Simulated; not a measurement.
Lattice thermal conductivity (direction average) of rock salt PbSe from a three-phonon Boltzmann calculation with natural isotopes, r2SCAN; third-order constants from a 54-atom supercell out to 6.5 Å, harmonic mesh 6×6×6, k mesh 6×6×6, scattering mesh 15×15×15. Spin-orbit coupling is not included.

```tsv
T (K)	κ (W/m/K)
200	1.57
250	1.29
300	1.11
400	0.882
500	0.744
600	0.651
800	0.534
1000	?
```

Question: Fit a power law y = A x^b to κ (y) against T (x) over the rows shown, predict the withheld row, and say how far to trust it.

Answer: With u = ln x and v = ln y, the means are 5.973 and -0.09540, Σ(u−ū)(v−v̄) = -1.150 and Σ(u−ū)² = 1.476, so the slope is -0.779 and the intercept 4.555. The largest residual of the fit is 0.033. At x = 1000 it predicts 0.439; the computed value is 0.461, so the extrapolation misses by -0.02 (-4.8 %). The form of the fit is imposed, not derived, and one withheld row is a single test of it.

Computed at 300 K against measurement: lattice thermal conductivity 1.1 computed, 2 measured W/(m K) (-44 %; Cormac Toher, Corey Oses, Jose J. Plata et al., Physical Review Materials (2017), arXiv:1611.05714).  

Four-phonon, boundary and defect scattering are left out; adding them would lower the computed value.

Whether this phase is the stable one at each condition was not tested.
